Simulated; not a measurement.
Rock-salt SrSe

Level of theory: LDA (plane waves, PAW).

Run with plane-wave cutoff 520 eV, 10×10×10 k mesh, Fermi–Dirac smearing 0.01 eV, scalar-relativistic PAW data made under PBE.

Cell: relaxed at this level.

```yaml
volume_per_atom: 28.68 Å³/atom
bulk_modulus: 50.0 GPa
equilibrium_lattice_constant_a: 6.122 Å
band_gap: 1.91 eV
smallest_direct_gap_on_the_k_points_sampled: 2.50 eV
"Γ–Γ gap": 3.00 eV
pressure derivative B′ of the bulk modulus: 4.3
```

Measured, for comparison: equilibrium volume per atom 30.28 Å³/atom, lattice constant a 6.234 Å (room temperature, no zero-point or thermal correction; as tabulated in Lucero et al. (2012), arXiv:1111.4515). Computed (rounded) less measured: equilibrium volume per atom -5.3 %, lattice constant a -1.8 %. A static lattice is as a rule a little smaller and stiffer than an uncorrected measurement, which narrows the difference in the lattice constant a and would widen misses of the other sign.

Spin–orbit coupling is not included.

Static lattice: no zero-point or thermal effects.

The result took about 28 core-seconds (a rough figure).
